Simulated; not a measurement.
# BN (triplet): correlated methods under varied settings at distance B1–N2 = 1.577 Å, part 2 of 2

Gaussian basis; the settings change from run to run. Earlier steps stand in the parts before.

## Step 7: MRCISD+Q(relaxed)(2,8)/6-31G

in.yaml reads:

```yaml
crystal:
  periodic: [false, false, false]
  atoms:
    - {symbol: B, position_ang: [0.000000, 0.000000, 0.000000]}
    - {symbol: N, position_ang: [0.000000, 0.000000, 1.577000]}
basis:
  gaussian: {orbitals: 6-31G}
magnetization: {spin_polarized: false, initial_magnetization: 2}
correlation: {method: fic_mrcisd_q_relaxed, electrons: valence, active_space: {window: {electrons: 2, orbitals: 8}, states: [{multiplicity: 3, weights: [1, 1, 1]}]}}
scf: {lower_state_search: off}
```

Run with:

```bash
> dft run in.yaml --threads 1 --pin off --events-out ev --progress --plain --max-ram 2393MiB
```

The program printed:

```text
Functional definition: HF
  name "HF"
  cite "Fock, Z. Phys. 61, 126 (1930) doi:10.1007/BF01340294"
  parent pbe
  exchange = exact_x
  correlation = 0
these checks for a lower state are left out or cut short: stability, starts, cluster_reference, orbital_swaps, neighbouring_geometries, increment
405 factors; integrals over basis functions are off by at most 6.8e-8 eV
mean field evaluation 1: about -2145.5141 eV, gradient 1.8e1 eV
mean field evaluation 2: about -2145.5158 eV, gradient 1.8e1 eV
mean field evaluation 4: about -2146.9392 eV, gradient 1.9e0 eV
mean field evaluation 8: about -2147.0202 eV, gradient 3.2e-1 eV
mean field evaluation 16: about -2147.0490 eV, gradient 8.2e-7 eV
mean field -2147.04895471 eV, -78.9025937634 hartree, gradient 9.1e-7 eV, S^2 2.000000; 0 other end points of the search recorded, 0 dependent functions left out
[... 1 line left out ...]
state -2147.13982867 eV, -78.9059333199 hartree
state -2142.70121347 eV, -78.7428172199 hartree
state -2142.21386370 eV, -78.7249074463 hartree
contracted CI cycle   1: correlation 0.00000000 eV, 0.0000000000 hartree, residual 1.44e1 eV
contracted CI cycle   2: correlation -3.50920571 eV, -0.1289609312 hartree, residual 4.47e0 eV
contracted CI cycle   3: correlation -4.04207343 eV, -0.1485434587 hartree, residual 2.36e0 eV
contracted CI cycle   4: correlation -4.17941439 eV, -0.1535906461 hartree, residual 1.10e0 eV
contracted CI cycle   5: correlation -4.21099898 eV, -0.1547513583 hartree, residual 5.71e-1 eV
contracted CI cycle   6: correlation -4.22037513 eV, -0.1550959255 hartree, residual 3.37e-1 eV
contracted CI cycle   7: correlation -4.22343239 eV, -0.1552082776 hartree, residual 1.75e-1 eV
contracted CI cycle   8: correlation -4.22421815 eV, -0.1552371536 hartree, residual 7.96e-2 eV
contracted CI cycle   9: correlation -4.22437767 eV, -0.1552430158 hartree, residual 3.87e-2 eV
contracted CI cycle  10: correlation -4.22441703 eV, -0.1552444623 hartree, residual 1.89e-2 eV
contracted CI cycle  11: correlation -4.22442768 eV, -0.1552448539 hartree, residual 9.92e-3 eV
contracted CI cycle  12: correlation -4.22443110 eV, -0.1552449796 hartree, residual 6.04e-3 eV
contracted CI cycle  13: correlation -4.22443239 eV, -0.1552450271 hartree, residual 3.78e-3 eV
contracted CI cycle  14: correlation -4.22443293 eV, -0.1552450467 hartree, residual 2.35e-3 eV
contracted CI cycle  15: correlation -4.22443312 eV, -0.1552450538 hartree, residual 1.36e-3 eV
state -2147.13982867 eV, -78.9059333199 hartree; corrected -2152.06829270 eV, -79.0870510326 hartree
contracted CI cycle   1: correlation -0.00000000 eV, -0.0000000000 hartree, residual 1.40e1 eV
contracted CI cycle   2: correlation -3.50950268 eV, -0.1289718445 hartree, residual 4.50e0 eV
contracted CI cycle   3: correlation -4.27101651 eV, -0.1569569619 hartree, residual 2.82e0 eV
contracted CI cycle   4: correlation -4.55523632 eV, -0.1674018470 hartree, residual 1.74e0 eV
contracted CI cycle   5: correlation -4.67593354 eV, -0.1718373881 hartree, residual 1.09e0 eV
contracted CI cycle   6: correlation -4.73253410 eV, -0.1739174204 hartree, residual 7.52e-1 eV
contracted CI cycle   7: correlation -4.76519808 eV, -0.1751177994 hartree, residual 6.42e-1 eV
contracted CI cycle   8: correlation -4.80117069 eV, -0.1764397686 hartree, residual 9.61e-1 eV
contracted CI cycle   9: correlation -4.42117152 eV, -0.1624750565 hartree, residual 3.98e0 eV
contracted CI cycle  10: correlation -4.68900290 eV, -0.1723176781 hartree, residual 1.11e0 eV
contracted CI cycle  11: correlation -4.72594971 eV, -0.1736754487 hartree, residual 5.68e-1 eV
contracted CI cycle  12: correlation -4.74171691 eV, -0.1742548826 hartree, residual 3.94e-1 eV
contracted CI cycle  13: correlation -4.75091780 eV, -0.1745930090 hartree, residual 3.96e-1 eV
contracted CI cycle  14: correlation -4.76850197 eV, -0.1752392151 hartree, residual 6.67e-1 eV
contracted CI cycle  15: correlation -4.61236551 eV, -0.1695013061 hartree, residual 2.18e0 eV
[... 414 lines left out ...]
contracted CI cycle 254: correlation -4.09525882 eV, -0.1504979858 hartree, residual 3.71e-5 eV
contracted CI cycle 255: correlation -4.09525882 eV, -0.1504979858 hartree, residual 4.42e-5 eV
contracted CI cycle 256: correlation -4.09525882 eV, -0.1504979858 hartree, residual 2.52e-5 eV
contracted CI cycle 257: correlation -4.09525882 eV, -0.1504979858 hartree, residual 2.92e-5 eV
contracted CI cycle 258: correlation -4.09525882 eV, -0.1504979858 hartree, residual 5.09e-5 eV
contracted CI cycle 259: correlation -4.09525882 eV, -0.1504979858 hartree, residual 1.99e-5 eV
contracted CI cycle 260: correlation -4.09525882 eV, -0.1504979858 hartree, residual 4.28e-5 eV
contracted CI cycle 261: correlation -4.09525882 eV, -0.1504979858 hartree, residual 3.60e-5 eV
contracted CI cycle 262: correlation -4.09525882 eV, -0.1504979858 hartree, residual 2.67e-5 eV
contracted CI cycle 263: correlation -4.09525882 eV, -0.1504979858 hartree, residual 3.73e-5 eV
contracted CI cycle 264: correlation -4.09525882 eV, -0.1504979858 hartree, residual 4.03e-5 eV
contracted CI cycle 265: correlation -4.09525882 eV, -0.1504979858 hartree, residual 2.14e-5 eV
contracted CI cycle 266: correlation -4.09525882 eV, -0.1504979858 hartree, residual 2.57e-4 eV
contracted CI cycle 267: correlation -4.09525882 eV, -0.1504979858 hartree, residual 2.31e-5 eV
contracted CI cycle 268: correlation -4.09525882 eV, -0.1504979858 hartree, residual 5.54e-5 eV
contracted CI cycle 269: correlation -4.09525882 eV, -0.1504979858 hartree, residual 3.96e-5 eV
contracted CI cycle 270: correlation -4.09525882 eV, -0.1504979858 hartree, residual 3.27e-5 eV
contracted CI cycle 271: correlation -4.09525882 eV, -0.1504979859 hartree, residual 1.97e-3 eV
contracted CI cycle 272: correlation -4.09525882 eV, -0.1504979858 hartree, residual 3.18e-5 eV
contracted CI cycle 273: correlation -4.09525882 eV, -0.1504979858 hartree, residual 3.56e-5 eV
contracted CI cycle 274: correlation -4.09525882 eV, -0.1504979858 hartree, residual 6.82e-5 eV
contracted CI cycle 275: correlation -4.09525882 eV, -0.1504979858 hartree, residual 2.78e-5 eV
contracted CI cycle 276: correlation -4.09525882 eV, -0.1504979857 hartree, residual 8.01e-4 eV
contracted CI cycle 277: correlation -4.09525882 eV, -0.1504979858 hartree, residual 2.67e-5 eV
contracted CI cycle 278: correlation -4.09525882 eV, -0.1504979858 hartree, residual 1.07e-4 eV
contracted CI cycle 279: correlation -4.09525882 eV, -0.1504979858 hartree, residual 3.08e-5 eV
contracted CI cycle 280: correlation -4.09525882 eV, -0.1504979858 hartree, residual 3.40e-5 eV
contracted CI cycle 281: correlation -4.09525882 eV, -0.1504979858 hartree, residual 6.32e-5 eV
contracted CI cycle 282: correlation -4.09525882 eV, -0.1504979858 hartree, residual 1.81e-5 eV
contracted CI cycle 283: correlation -4.09525882 eV, -0.1504979858 hartree, residual 1.81e-5 eV
contracted CI cycle 284: correlation -4.09525882 eV, -0.1504979858 hartree, residual 2.50e-5 eV
contracted CI cycle 285: correlation -4.09525882 eV, -0.1504979858 hartree, residual 8.22e-6 eV
contracted CI cycle 286: correlation -4.09525882 eV, -0.1504979858 hartree, residual 2.52e-5 eV
contracted CI cycle 287: correlation -4.09525882 eV, -0.1504979858 hartree, residual 1.06e-5 eV
contracted CI cycle 288: correlation -4.09525882 eV, -0.1504979858 hartree, residual 8.39e-6 eV
contracted CI cycle 289: correlation -4.09525882 eV, -0.1504979858 hartree, residual 2.48e-5 eV
contracted CI cycle 290: correlation -4.09525882 eV, -0.1504979858 hartree, residual 9.82e-6 eV
contracted CI cycle 291: correlation -4.09525882 eV, -0.1504979858 hartree, residual 6.15e-6 eV
contracted CI cycle 292: correlation -4.09525882 eV, -0.1504979858 hartree, residual 8.56e-4 eV
contracted CI cycle 293: correlation -4.09525882 eV, -0.1504979858 hartree, residual 6.92e-6 eV
contracted CI cycle 294: correlation -4.09525882 eV, -0.1504979858 hartree, residual 1.13e-5 eV
contracted CI cycle 295: correlation -4.09525882 eV, -0.1504979858 hartree, residual 1.75e-5 eV
contracted CI cycle 296: correlation -4.09525882 eV, -0.1504979858 hartree, residual 8.58e-6 eV
contracted CI cycle 297: correlation -4.09525882 eV, -0.1504979858 hartree, residual 1.35e-5 eV
contracted CI cycle 298: correlation -4.09525882 eV, -0.1504979858 hartree, residual 1.04e-5 eV
contracted CI cycle 299: correlation -4.09525882 eV, -0.1504979858 hartree, residual 4.74e-6 eV
state -2142.21386370 eV, -78.7249074463 hartree; corrected -2148.30090085 eV, -78.9486019356 hartree
WARN: 1 active orbitals are nearly empty or full. The corrections depend on them more than the energy does, and are more stable in an active space without them
Total energy: -2150.23535872 eV, -79.0196919510 hartree
Checks for a lower state left out: stability, starts, cluster_reference, orbital_swaps, neighbouring_geometries, increment
```

It took 29 s on 1 thread of Arm Neoverse V2, shared host; peak memory 0.25 GiB.

From the report: 64 determinants; active occupations (of the averaged states) 0.99, 0.34, 0.33, 0.33, 0.00, 0.00, 0.00, 0.00. The report marks this result as in doubt.

## Step 8: The runs in one table

 † marks a result that the program doubts.

```
                                                  level         correlated  functions  energy (eV)    time
   CASSCF(4,3)/6-31++G** (excited root 2 of an average)                            38   -2147.5279   1.3 s
                                              HF/STO-3G                            10   -2120.6957  0.12 s
                     MP2 on ROHF/6-31G (relativity set)            valence         18   -2151.3108  0.45 s
                                           HF/6-31++G**                            38   -2149.0087  0.51 s
                              CCSD on ROHF/cc-pVTZ-DK †  outside noble gas         60   -2156.5266   4.3 s
MRCISD+Q(relaxed)(2,8)/6-31G (mean of several states) †            valence         18   -2150.2354    29 s
```

## Step 9: What came out

The summary covers parts 1 to 2.

| quantity | value |
| --- | --- |
| runs | 6 |
| quickest | HF/STO-3G, 0.12 s |
| slowest | MRCISD+Q(relaxed)(2,8)/6-31G (mean of several states) †, 29 s |

What this shows: Total energies in different bases, with other cores or another treatment of relativity can't be set against each other. MRCISD+Q(relaxed)(2,8)/6-31G (mean of several states) † took 242 times as long as HF/STO-3G; the jobs differ in more than the method.
